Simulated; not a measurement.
# CHAlN+ (singlet): correlated methods under varied settings

Aim: run CHAlN+ (singlet) at one geometry under a spread of methods and options, and see what each costs and gives.

Method: the settings change from run to run; program: unnamed code, Gaussian basis.

17 further runs of the same task are left out: 4 that didn't finish, 13 set aside as unsound or not needed.

### 1 The geometry

The geometry is a PBE0/def2-TZVP stationary point (not a proven minimum) of the parent state, kept for this charge and spin.

4 atoms, charge 1, spin multiplicity 1.

Atoms are counted from 1 here; the program's logs count them from 0.

Bond lengths: Al1–C2 2.161 Å, Al1–N3 2.007 Å, C2–N3 1.217 Å, C2–H4 1.095 Å. Angles: C2–Al1–N3 33.7°, Al1–C2–N3 66.2°, Al1–C2–H4 157.1°, N3–C2–H4 136.7°, Al1–N3–C2 80.1°.

### 2 CCSD on UHF/cc-pVDZ

The input, in.yaml:

```yaml
crystal:
  periodic: [false, false, false]
  atoms:
    - {symbol: Al, position_ang: [0.000000, 0.105264, 1.006952]}
    - {symbol: C, position_ang: [0.000000, 0.485411, -1.119862]}
    - {symbol: N, position_ang: [0.000000, -0.696891, -0.832779]}
    - {symbol: H, position_ang: [0.000000, 1.082252, -2.038110]}
basis:
  gaussian: {orbitals: cc-pVDZ}
total_charge: 1
magnetization: {spin_polarized: true, initial_magnetization: 0}
correlation: {method: ccsd, electrons: valence}
scf: {lower_state_search: off}
```

Launch:

```console
dft run in.yaml --threads 1 --pin off --events-out ev --progress --plain --max-ram 2393MiB
```

What it wrote, shortened:

```text
Functional definition: HF
  name "HF"
  cite "Fock, Z. Phys. 61, 126 (1930) doi:10.1007/BF01340294"
  parent pbe
[...]
494 factors; integrals over basis functions are off by at most 1.2e-3 eV
[...]
mean field -9101.65774865 eV, -334.4797529378 hartree, gradient 2.6e-6 eV, S^2 0.000000; 0 other end points of the search recorded, 0 dependent functions left out
7 core orbitals not correlated: weight in the atoms' cores, before any rotation towards them, 1.000 or more for the frozen orbitals, at most 0.000 for the correlated occupied ones
reference -9101.65774865 eV, -334.4797529378 hartree; 6, 6 occupied and 38, 38 virtual orbitals, 494 factors
second order -9.16448005 eV of doubles, -0.00000000 eV of singles
cycle   1  -9.01249840 eV  change    1.5e-1 eV  update   1.1e-1
[...]
cycle  14  -9.62747854 eV  change   -1.5e-7 eV  update   2.9e-6
Total energy: -9111.28522720 eV, -334.8335562485 hartree
Checks for a lower state left out: stability, starts, cluster_reference, orbital_swaps, neighbouring_geometries, increment
```

Run time: 0.78 s. Hardware: 1 thread of Arm Neoverse V2, shared host.

From the report: ⟨S²⟩ of the determinant 0.000 (pure singlet: 0.00); correlation -9.6275 eV; T1 0.020; largest double amplitude 0.12.

### 3 BCCD/def2-mTZVP

in.yaml: that of step 2 with these lines changed.

```diff
@@ -8,6 +8,7 @@
 basis:
-  gaussian: {orbitals: cc-pVDZ}
+  gaussian: {orbitals: def2-mTZVP}
 total_charge: 1
-magnetization: {spin_polarized: true, initial_magnetization: 0}
-correlation: {method: ccsd, electrons: valence}
-scf: {lower_state_search: off}
+magnetization: {spin_polarized: false}
+hamiltonian: {xc: {name: B3LYP}}
+correlation: {method: bccd, electrons: outside_noble_gas}
+output: {forces: true}
```

The command is unchanged.

What it wrote, shortened:

```text
Functional definition: B3LYP
  name "B3LYP"
  cite "Stephens, Devlin, Chabalowski & Frisch, J. Phys. Chem. 98, 11623 (1994) doi:10.1021/j100096a001"
  cite "Becke, Phys. Rev. A 38, 3098 (1988) doi:10.1103/PhysRevA.38.3098"
  cite "Lee, Yang & Parr, Phys. Rev. B 37, 785 (1988) doi:10.1103/PhysRevB.37.785"
  cite "Vosko, Wilk & Nusair, Can. J. Phys. 58, 1200 (1980) doi:10.1139/p80-159"
[...]
559 factors; integrals over basis functions are off by at most 9.6e-4 eV
[...]
mean field -9131.34061579 eV, -335.5705781853 hartree, gradient 1.7e-6 eV, S^2 0.000000; 1 other end points of the search recorded, 0 dependent functions left out; unrestricted orbitals would lower it
[...]
unrestricted determinant -9102.73241608 eV, -334.5192462373 hartree, S^2 0.9263
7 core orbitals not correlated: weight in the atoms' cores, before any rotation towards them, 1.000 or more for the frozen orbitals, at most 0.000 for the correlated occupied ones
reference -9101.62458497 eV, -334.4785341948 hartree; 6, 6 occupied and 50, 50 virtual orbitals, 559 factors
second order -10.07403705 eV of doubles, -0.38826845 eV of singles
cycle   1  -9.56704059 eV  change    8.8e-1 eV  update   1.3e-1
[...]
cycle  16  -10.27815513 eV  change    1.5e-6 eV  update   8.3e-7
[...]
Total energy: -9111.90274010 eV, -334.8562494290 hartree
Atom 0 at     0.000000     0.105264     1.006952 Å, force    -0.000000    -0.040534     3.853461 eV/Å
Atom 1 at     0.000000     0.485411    -1.119862 Å, force    -0.000000    -5.960790    -3.681624 eV/Å
Atom 2 at     0.000000    -0.696891    -0.832779 Å, force    -0.000000     4.811591    -0.994912 eV/Å
Atom 3 at     0.000000     1.082252    -2.038110 Å, force    -0.000000     1.189733     0.823075 eV/Å
Dipole moment:     0.000000     0.359577    -0.344982 e Å
```

Wall time 5.5 s (1 thread of Arm Neoverse V2, shared host).

From the report: correlation -10.2782 eV; largest double amplitude 0.12.

### 4 MP2 on UHF/cc-pVDZ

in.yaml: that of step 3 with these lines changed.

```diff
@@ -8,7 +8,6 @@
 basis:
-  gaussian: {orbitals: def2-mTZVP}
+  gaussian: {orbitals: cc-pVDZ}
 total_charge: 1
-magnetization: {spin_polarized: false}
-hamiltonian: {xc: {name: B3LYP}}
-correlation: {method: bccd, electrons: outside_noble_gas}
+magnetization: {spin_polarized: true, initial_magnetization: 0}
+correlation: {method: mp2, electrons: all}
 output: {forces: true}
```

The command is unchanged.

What it wrote, shortened:

```text
Functional definition: HF
  name "HF"
  cite "Fock, Z. Phys. 61, 126 (1930) doi:10.1007/BF01340294"
  parent pbe
[...]
494 factors; integrals over basis functions are off by at most 1.2e-3 eV
[...]
mean field -9102.18933916 eV, -334.4992885284 hartree, gradient 2.9e-6 eV, S^2 0.913917; 10 other end points of the search recorded, 0 dependent functions left out
reference -9102.18933916 eV, -334.4992885284 hartree; 13, 13 occupied and 38, 38 virtual orbitals, 494 factors
second order -7.96899547 eV of doubles, -0.00000000 eV of singles
[...]
Total energy: -9110.15833462 eV, -334.7921437103 hartree
Atom 0 at     0.000000     0.105264     1.006952 Å, force    -0.000000     0.116452     2.292128 eV/Å
Atom 1 at     0.000000     0.485411    -1.119862 Å, force     0.000000    -7.733853    -1.691596 eV/Å
Atom 2 at     0.000000    -0.696891    -0.832779 Å, force    -0.000000     6.086853    -1.022654 eV/Å
Atom 3 at     0.000000     1.082252    -2.038110 Å, force    -0.000000     1.530548     0.422123 eV/Å
Dipole moment:     0.000000     0.406317    -0.135415 e Å
```

It took 2.2 s on 1 thread of Arm Neoverse V2, shared host.

From the report: ⟨S²⟩ of the determinant 0.914 (pure singlet: 0.00). The determinant is far from a pure spin state, so its energy mixes those of several spin states (harmless only where they are near-degenerate, as at dissociation).

### 5 CASCI(12,8)/STO-3G

in.yaml: that of step 4 with these lines changed.

```diff
@@ -8,6 +8,5 @@
 basis:
-  gaussian: {orbitals: cc-pVDZ}
+  gaussian: {orbitals: STO-3G}
 total_charge: 1
-magnetization: {spin_polarized: true, initial_magnetization: 0}
-correlation: {method: mp2, electrons: all}
+correlation: {active_space: {window: {electrons: 12, orbitals: 8}, fixed_orbitals: true}}
 output: {forces: true}
```

The command is unchanged.

What it wrote, shortened:

```text
Functional definition: HF
  name "HF"
  cite "Fock, Z. Phys. 61, 126 (1930) doi:10.1007/BF01340294"
  parent pbe
[...]
240 factors; integrals over basis functions are off by at most 9.3e-5 eV
[...]
mean field -8992.90452498 eV, -330.4831456834 hartree, gradient 1.7e-6 eV, S^2 0.000000; 1 other end points of the search recorded, 0 dependent functions left out
reference -8992.90452498 eV, -330.4831456834 hartree; 13, 13 occupied and 7, 7 virtual orbitals, 240 factors
state -8995.72017369 eV, -330.5866188649 hartree
[...]
Total energy: -8995.72017369 eV, -330.5866188649 hartree
Atom 0 at     0.000000     0.105264     1.006952 Å, force    -0.000000    -0.112314     5.079341 eV/Å
Atom 1 at     0.000000     0.485411    -1.119862 Å, force     0.000000    -0.578874    -5.574801 eV/Å
Atom 2 at     0.000000    -0.696891    -0.832779 Å, force    -0.000000    -0.245998    -0.261440 eV/Å
Atom 3 at     0.000000     1.082252    -2.038110 Å, force     0.000000     0.937185     0.756900 eV/Å
Dipole moment:     0.000000     0.325504     0.044783 e Å
```

It took 0.15 s on 1 thread of Arm Neoverse V2, shared host.

From the report: 400 determinants; active occupations 2.00, 2.00, 2.00, 1.99, 1.91, 1.90, 0.10, 0.10.

### 6 HF/cc-pVDZ

in.yaml: that of step 5 with these lines changed.

```diff
@@ -8,5 +8,6 @@
 basis:
-  gaussian: {orbitals: STO-3G}
+  gaussian: {orbitals: cc-pVDZ, fitting: {mean_field: def2-universal-jkfit}}
 total_charge: 1
-correlation: {active_space: {window: {electrons: 12, orbitals: 8}, fixed_orbitals: true}}
-output: {forces: true}
+magnetization: {spin_polarized: true, initial_magnetization: 0}
+hamiltonian: {xc: hf, pseudopotentials: {relativity: scalar}}
+output: {orbitals: {seedname: orbitals}}
```

The command is unchanged.

What it wrote, shortened:

```text
Functional definition: HF
  name "HF"
  cite "Fock, Z. Phys. 61, 126 (1930) doi:10.1007/BF01340294"
  parent pbe
[...]
298 factors; integrals over basis functions are off by at most 2.4e-1 eV
[...]
mean field -9114.07436292 eV, -334.9360550958 hartree, gradient 2.2e-5 eV, S^2 0.909940; 5 other end points of the search recorded, 0 dependent functions left out
reference -9114.07436292 eV, -334.9360550958 hartree; 13, 13 occupied and 38, 38 virtual orbitals, 298 factors
Total energy: -9114.07436292 eV, -334.9360550958 hartree
Relativity: scalar
```

It took 1.4 s on 1 thread of Arm Neoverse V2, shared host.

From the report: ⟨S²⟩ of the determinant 0.910 (pure singlet: 0.00). The determinant is far from a pure spin state, so its energy mixes those of several spin states (harmless only where they are near-degenerate, as at dissociation).

### 7 BCCD(T)/cc-pVDZ

The input, in.yaml:

```yaml
crystal:
  periodic: [false, false, false]
  atoms:
    - {symbol: Al, position_ang: [0.000000, 0.105264, 1.006952]}
    - {symbol: C, position_ang: [0.000000, 0.485411, -1.119862]}
    - {symbol: N, position_ang: [0.000000, -0.696891, -0.832779]}
    - {symbol: H, position_ang: [0.000000, 1.082252, -2.038110]}
basis:
  gaussian: {orbitals: cc-pVDZ}
total_charge: 1
magnetization: {spin_polarized: false}
hamiltonian: {xc: {name: PBE}}
correlation: {method: bccd_t, electrons: valence}
```

Same command.

What it wrote, shortened:

```text
Functional definition: PBE
  name "PBE"
  cite "Perdew, Burke & Ernzerhof, Phys. Rev. Lett. 77, 3865 (1996) doi:10.1103/PhysRevLett.77.3865"
  parent pbe
[...]
494 factors; integrals over basis functions are off by at most 1.2e-3 eV
[...]
mean field -9123.42326048 eV, -335.2796207444 hartree, gradient 5.3e-6 eV, S^2 0.000000; 1 other end points of the search recorded, 0 dependent functions left out; unrestricted orbitals would lower it
unrestricted determinant -9102.18933915 eV, -334.4992885284 hartree, S^2 0.9139
7 core orbitals not correlated: weight in the atoms' cores, before any rotation towards them, 1.000 or more for the frozen orbitals, at most 0.000 for the correlated occupied ones
reference -9100.98626276 eV, -334.4550762864 hartree; 6, 6 occupied and 38, 38 virtual orbitals, 494 factors
second order -9.81330941 eV of doubles, -0.42841721 eV of singles
cycle   1  -9.47334836 eV  change    7.5e-1 eV  update   1.3e-1
[...]
cycle  14  -10.16484063 eV  change   -1.1e-5 eV  update   3.8e-6
perturbative correction -0.49391943 eV, -0.0181512041 hartree
Total energy: -9111.64502282 eV, -334.8467784939 hartree
```

Wall time 2.4 s (1 thread of Arm Neoverse V2, shared host).

From the report: correlation -10.6588 eV; largest double amplitude 0.12.

### 8 CISD/def2-SVPD

in.yaml: that of step 7 with these lines changed.

```diff
@@ -8,6 +8,4 @@
 basis:
-  gaussian: {orbitals: cc-pVDZ}
+  gaussian: {orbitals: def2-SVPD}
 total_charge: 1
-magnetization: {spin_polarized: false}
-hamiltonian: {xc: {name: PBE}}
-correlation: {method: bccd_t, electrons: valence}
+correlation: {active_space: {ras: {orbitals: [6, 0, 59], electrons: 12, max_holes: 2, max_particles: 2}, fixed_orbitals: true}}
```

Same command.

What it wrote:

```text
Functional definition: HF
  name "HF"
  cite "Fock, Z. Phys. 61, 126 (1930) doi:10.1007/BF01340294"
  parent pbe
  exchange = exact_x
  correlation = 0
689 factors; integrals over basis functions are off by at most 9.8e-4 eV
mean field evaluation 1: about -9085.0501 eV, gradient 6.1e1 eV
mean field evaluation 2: about -9085.0578 eV, gradient 6.1e1 eV
mean field evaluation 4: about -9096.4373 eV, gradient 9.0e0 eV
mean field evaluation 8: about -9097.2901 eV, gradient 8.0e-1 eV
mean field evaluation 16: about -9089.0649 eV, gradient 2.8e1 eV
mean field evaluation 32: about -9097.2030 eV, gradient 3.7e0 eV
mean field -9097.31514462 eV, -334.3201651830 hartree, gradient 4.1e-6 eV, S^2 0.000000; 2 other end points of the search recorded, 0 dependent functions left out
reference -9097.31514462 eV, -334.3201651830 hartree; 13, 13 occupied and 59, 59 virtual orbitals, 689 factors
state -9106.12425779 eV, -334.6438941212 hartree
Total energy: -9106.12425779 eV, -334.6438941212 hartree
```

Wall time 3 s (1 thread of Arm Neoverse V2, shared host).

From the report: 93,245 determinants.

### 9 HF/cc-pVDZ

in.yaml: that of step 8 with these lines changed.

```diff
@@ -8,4 +8,7 @@
 basis:
-  gaussian: {orbitals: def2-SVPD}
+  gaussian: {orbitals: cc-pVDZ}
 total_charge: 1
-correlation: {active_space: {ras: {orbitals: [6, 0, 59], electrons: 12, max_holes: 2, max_particles: 2}, fixed_orbitals: true}}
+magnetization: {spin_polarized: true, initial_magnetization: 0}
+hamiltonian: {xc: hf}
+accuracy: high
+output: {forces: true, orbitals: {seedname: orbitals}}
```

Launched as before.

What it wrote, shortened:

```text
Functional definition: HF
  name "HF"
  cite "Fock, Z. Phys. 61, 126 (1930) doi:10.1007/BF01340294"
  parent pbe
[...]
1111 factors; integrals over basis functions are off by at most 3.6e-9 eV
[...]
mean field -9102.18939832 eV, -334.4992907028 hartree, gradient 2.9e-8 eV, S^2 0.913917; 5 other end points of the search recorded, 0 dependent functions left out
[...]
reference -9102.18939832 eV, -334.4992907028 hartree; 13, 13 occupied and 38, 38 virtual orbitals, 1111 factors
Total energy: -9102.18939832 eV, -334.4992907028 hartree
Atom 0 at     0.000000     0.105264     1.006952 Å, force    -0.000000     0.323622     2.451957 eV/Å
Atom 1 at     0.000000     0.485411    -1.119862 Å, force     0.000000    -3.373583    -2.084902 eV/Å
Atom 2 at     0.000000    -0.696891    -0.832779 Å, force    -0.000000     2.338270    -1.043891 eV/Å
Atom 3 at     0.000000     1.082252    -2.038110 Å, force    -0.000000     0.711691     0.676836 eV/Å
Dipole moment:     0.000000     0.353079    -0.043009 e Å
```

Wall time 2.9 s (1 thread of Arm Neoverse V2, shared host).

From the report: ⟨S²⟩ of the determinant 0.914 (pure singlet: 0.00). The determinant is far from a pure spin state, so its energy mixes those of several spin states (harmless only where they are near-degenerate, as at dissociation).

### 10 BCCD(T) on UHF/cc-pVDZ

in.yaml: that of step 9 with these lines changed.

```diff
@@ -11,4 +11,3 @@
 magnetization: {spin_polarized: true, initial_magnetization: 0}
-hamiltonian: {xc: hf}
-accuracy: high
-output: {forces: true, orbitals: {seedname: orbitals}}
+correlation: {method: bccd_t, electrons: outside_noble_gas, diis_vectors: 2}
+output: {forces: true}
```

Launched as before.

What it wrote, shortened:

```text
Functional definition: HF
  name "HF"
  cite "Fock, Z. Phys. 61, 126 (1930) doi:10.1007/BF01340294"
  parent pbe
[...]
494 factors; integrals over basis functions are off by at most 1.2e-3 eV
[...]
mean field -9102.18933916 eV, -334.4992885284 hartree, gradient 2.9e-6 eV, S^2 0.913917; 11 other end points of the search recorded, 0 dependent functions left out
determinant -9102.18933916 eV, -334.4992885284 hartree, with singles and doubles -9111.08590501 eV, -334.8262312931 hartree
determinant -9101.38825395 eV, -334.4698491900 hartree, with singles and doubles -9110.10707731 eV, -334.7902600388 hartree
7 core orbitals not correlated: weight in the atoms' cores, before any rotation towards them, 1.000 or more for the frozen orbitals, at most 0.000 for the correlated occupied ones
reference -9102.18933916 eV, -334.4992885284 hartree; 6, 6 occupied and 38, 38 virtual orbitals, 494 factors
second order -7.69876078 eV of doubles, -0.00000000 eV of singles
cycle   1  -8.91453193 eV  change   -1.8e-2 eV  update   4.7e-2
[...]
cycle   6  -9.06052319 eV  change   -3.8e-7 eV  update   7.3e-7
perturbative correction -0.49375871 eV, -0.0181452979 hartree
[...]
Total energy: -9111.74362106 eV, -334.8504019123 hartree
Atom 0 at     0.000000     0.105264     1.006952 Å, force    -0.000000     0.125415     4.298538 eV/Å
Atom 1 at     0.000000     0.485411    -1.119862 Å, force    -0.000000    -4.175751    -3.713363 eV/Å
Atom 2 at     0.000000    -0.696891    -0.832779 Å, force     0.000000     2.615173    -0.945962 eV/Å
Atom 3 at     0.000000     1.082252    -2.038110 Å, force    -0.000000     1.435164     0.360787 eV/Å
Dipole moment:     0.000000     0.329904    -0.350762 e Å
```

Run time: 15 s. Hardware: 1 thread of Arm Neoverse V2, shared host.

From the report: ⟨S²⟩ of the determinant 0.914 (pure singlet: 0.00); correlation -9.5543 eV; largest double amplitude 0.12. The determinant is far from a pure spin state, so its energy mixes those of several spin states (harmless only where they are near-degenerate, as at dissociation).

### 11 The runs in one table

```csv
level,correlated,functions,energy (eV),time
CCSD on UHF/cc-pVDZ,valence,51,-9111.2852,0.78 s
BCCD/def2-mTZVP (on B3LYP orbitals),outside noble gas,63,-9111.9027,5.5 s
MP2 on UHF/cc-pVDZ,all,51,-9110.1583,2.2 s
"CASCI(12,8)/STO-3G",,20,-8995.7202,0.15 s
HF/cc-pVDZ (relativity set),,51,-9114.0744,1.4 s
BCCD(T)/cc-pVDZ (on PBE orbitals),valence,51,-9111.6450,2.4 s
CISD/def2-SVPD,outside noble gas,72,-9106.1243,3 s
HF/cc-pVDZ,,51,-9102.1894,2.9 s
BCCD(T) on UHF/cc-pVDZ,outside noble gas,51,-9111.7436,15 s
```

### 12 Summary of results

| quantity | value |
| --- | --- |
| runs | 9 |
| quickest | CASCI(12,8)/STO-3G, 0.15 s |
| slowest | BCCD(T) on UHF/cc-pVDZ, 15 s |

In words: Total energies in different bases, with other cores or another treatment of relativity can't be set against each other. BCCD(T) on UHF/cc-pVDZ took 97 times as long as CASCI(12,8)/STO-3G; the jobs differ in more than the method.
